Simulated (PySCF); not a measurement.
# B3LYP/aug-cc-pVDZ (max memory mb 1860) run of MgNH2Cl (SMILES [NH2][Mg][Cl])

The job is set up through a Python script.

The calculation is run with PySCF 2.14.0.

**1. The molecule**

MgNH2Cl: 5 atoms, total charge 0, spin state singlet. As SMILES, `[NH2][Mg][Cl]`. The shape is that of a PBE0-D4/def2-TZVP optimisation.

Bond lengths: N1–Mg2 1.874 Å, Mg2–Cl3 2.184 Å, N1–H4 1.009 Å, N1–H5 1.009 Å. Angles: N1–Mg2–Cl3 180.0°, Mg2–N1–H4 126.3°, Mg2–N1–H5 126.3°, H4–N1–H5 107.3°.

**2. The energy at B3LYP/aug-cc-pVDZ (max memory mb 1860)**

Contents of start.xyz:

```xyz
5
ClH2MgN
N     -0.617700     0.544600    -0.444600
Mg     0.624500    -0.561800     0.418000
Cl     2.072300    -1.850800     1.423300
H     -0.787700     1.519100    -0.248100
H     -1.241500     0.275300    -1.190000
```

Contents of run.py:

```python
from pyscf import gto, dft

mol = gto.M(
    atom='start.xyz',
    basis='aug-cc-pvdz',
    max_memory=1860,
    charge=0,
    verbose=4,
    spin=0,
)

ks = dft.RKS(mol, xc='b3lyp')
ks.grids.level = 1
ks.conv_tol = 1e-10
ks.kernel()
if not ks.converged:
    ks = ks.newton().run(ks.mo_coeff, ks.mo_occ)

etot = ks.e_tot
print('E = %.10f Eh' % etot)
```

On the command line:

```
$ OMP_NUM_THREADS=1 python run.py
```

What it wrote:

```text
PySCF version 2.14.0

[INPUT] num. atoms = 5
[INPUT] num. electrons = 38
[INPUT] charge = 0
[INPUT] spin (= nelec alpha-beta = 2S) = 0
[INPUT] symmetry False subgroup None
[INPUT] Mole.unit = angstrom
[INPUT] Symbol           X                Y                Z      unit          X                Y                Z       unit  Magmom
[INPUT]  1 N     -0.617700000000   0.544600000000  -0.444600000000 AA   -1.167283827144   1.029144847438  -0.840172234982 Bohr   0.0
[INPUT]  2 Mg     0.624500000000  -0.561800000000   0.418000000000 AA    1.180133964791  -1.061648136781   0.789905520068 Bohr   0.0
[INPUT]  3 Cl     2.072300000000  -1.850800000000   1.423300000000 AA    3.916079447936  -3.497505111345   2.689647193093 Bohr   0.0
[INPUT]  4 H     -0.787700000000   1.519100000000  -0.248100000000 AA   -1.488537268320   2.870682955827  -0.468841051505 Bohr   0.0
[INPUT]  5 H     -1.241500000000   0.275300000000  -1.190000000000 AA   -2.346094983648   0.520241602093  -2.248774088232 Bohr   0.0

nuclear repulsion = 105.039113396224
number of shells = 34
number of NR pGTOs = 157
number of NR cGTOs = 95
basis = aug-cc-pvdz
ecp = {}

******** <class 'pyscf.dft.rks.RKS'> ********
method = RKS
initial guess = minao
damping factor = 0
level_shift factor = 0
DIIS = <class 'pyscf.scf.diis.CDIIS'>
diis_start_cycle = 1
diis_space = 8
diis_damp = 0
SCF conv_tol = 1e-10
SCF conv_tol_grad = None
SCF max_cycles = 50
direct_scf = True
direct_scf_tol = 1e-13
XC library pyscf.dft.libxc version 7.0.0
    S. Lehtola, C. Steigemann, M. J.T. Oliveira, and M. A.L. Marques.,  SoftwareX 7, 1–5 (2018)
XC functionals = b3lyp
    P. J. Stephens, F. J. Devlin, C. F. Chabalowski, and M. J. Frisch.,  J. Phys. Chem. 98, 11623 (1994)
radial grids:
    Treutler-Ahlrichs [JCP 102, 346 (1995); DOI:10.1063/1.469408] (M4) radial grids

becke partition: Becke, JCP 88, 2547 (1988); DOI:10.1063/1.454033
pruning grids: <function nwchem_prune>
grids dens level: 1
symmetrized grids: False
atomic radii adjust function: <function treutler_atomic_radii_adjust>
small_rho_cutoff = 0
Set gradient conv threshold to 1e-05
Initial guess from minao.
tot grids = 22616
init E= -716.371897641393
  HOMO = -0.313854856660931  LUMO = -0.101480092448428  gap/eV = 5.77901
cycle= 1 E= -716.276503167439  delta_E= 0.0954  |g|= 0.644  |ddm|= 2.29
  HOMO = -0.112753134903571  LUMO = -0.0402306199628226  gap/eV = 1.97344
cycle= 2 E= -716.012439492843  delta_E= 0.264  |g|= 1.19  |ddm|= 1.69
  HOMO = -0.258449311733216  LUMO = -0.062889092890861  gap/eV = 5.32146
cycle= 3 E= -716.379836833519  delta_E= -0.367  |g|= 0.12  |ddm|= 1.03
  HOMO = -0.237970328463859  LUMO = -0.0612658444613698  gap/eV = 4.80837
cycle= 4 E= -716.383619135788  delta_E= -0.00378  |g|= 0.0395  |ddm|= 0.161
  HOMO = -0.237658763709166  LUMO = -0.060833694795094  gap/eV = 4.81166
cycle= 5 E= -716.384067109857  delta_E= -0.000448  |g|= 0.00514  |ddm|= 0.0435
  HOMO = -0.237952803959091  LUMO = -0.0604038835204639  gap/eV = 4.83135
cycle= 6 E= -716.384074347383  delta_E= -7.24e-06  |g|= 0.00153  |ddm|= 0.00655
  HOMO = -0.23832746494792  LUMO = -0.0605401522595463  gap/eV = 4.83784
cycle= 7 E= -716.384074977756  delta_E= -6.3e-07  |g|= 0.000263  |ddm|= 0.00181
  HOMO = -0.238346210363294  LUMO = -0.0605376055830336  gap/eV = 4.83842
cycle= 8 E= -716.38407499725  delta_E= -1.95e-08  |g|= 3.81e-05  |ddm|= 0.000344
  HOMO = -0.238350493383992  LUMO = -0.0605372656509862  gap/eV = 4.83854
cycle= 9 E= -716.384074997667  delta_E= -4.16e-10  |g|= 1.85e-06  |ddm|= 6.09e-05
  HOMO = -0.238350443703906  LUMO = -0.0605374122925144  gap/eV = 4.83854
cycle= 10 E= -716.38407499767  delta_E= -2.96e-12  |g|= 2.59e-07  |ddm|= 5.83e-06
  HOMO = -0.238350419103005  LUMO = -0.0605373816667387  gap/eV = 4.83854
Extra cycle  E= -716.384074997668  delta_E= 1.71e-12  |g|= 1.13e-07  |ddm|= 8.42e-07
converged SCF energy = -716.384074997668
E = -716.3840749977 Eh
```

It took 3.6 s on 1 thread of Intel Xeon Platinum 8488C (Sapphire Rapids), shared host; peak memory 0.27 GiB.

**3. The doublet cation, same level**

Contents of calc.py:

```python
from pyscf import gto, dft

molecule = gto.Mole()
molecule.atom = '''
N     -0.617700     0.544600    -0.444600
Mg     0.624500    -0.561800     0.418000
Cl     2.072300    -1.850800     1.423300
H     -0.787700     1.519100    -0.248100
H     -1.241500     0.275300    -1.190000
'''
molecule.charge = 1
molecule.max_memory = 1860
molecule.basis = 'aug-cc-pvdz'
molecule.spin = 1
molecule.verbose = 3
molecule.build()

mf = dft.UKS(molecule)
mf.xc = 'b3lyp'
mf.grids.level = 1
mf.conv_tol = 1e-10
mf.kernel()
if not mf.converged:
    mf = mf.newton().run(mf.mo_coeff, mf.mo_occ)

e_final = mf.e_tot
print('E = %.10f Eh' % e_final)
```

On the command line:

```
$ OMP_NUM_THREADS=1 python calc.py
```

What it wrote:

```text
WARN: HOMO -0.313854856660931 >= LUMO -0.31385485666093

WARN: HOMO -0.375649394800371 >= LUMO -0.37533617433238

converged SCF energy = -716.04500845272  <S^2> = 0.75593577  2S+1 = 2.005927
E = -716.0450084527 Eh
```

Run time: 5.7 s. Hardware: 1 thread of Intel Xeon Platinum 8488C (Sapphire Rapids), shared host; peak memory 0.27 GiB.

**4. Results**

At B3LYP/aug-cc-pVDZ (max memory mb 1860):

| quantity | value |
| --- | --- |
| singlet MgNH2Cl: total energy | -716.38407 Eh |
| singlet MgNH2Cl: dipole moment | 2.19 D |
| singlet MgNH2Cl: HOMO energy | -6.49 eV |
| singlet MgNH2Cl: LUMO energy | -1.65 eV |
| singlet MgNH2Cl: HOMO–LUMO gap | 4.84 eV |
| doublet cation: total energy | -716.04501 Eh |
| doublet cation: HOMO energy (highest over α and β) | -12.80 eV |
| doublet cation: LUMO energy (lowest over α and β) | -11.86 eV |
| doublet cation: ⟨S²⟩ | 0.756 |
| vertical ionisation energy (to the doublet cation) | 9.226 eV |

What this shows: The vertical ionisation energy comes to 9.23 eV (213 kcal/mol). The negative HOMO energy of the first species, 6.49 eV, lies 2.74 eV below that difference.
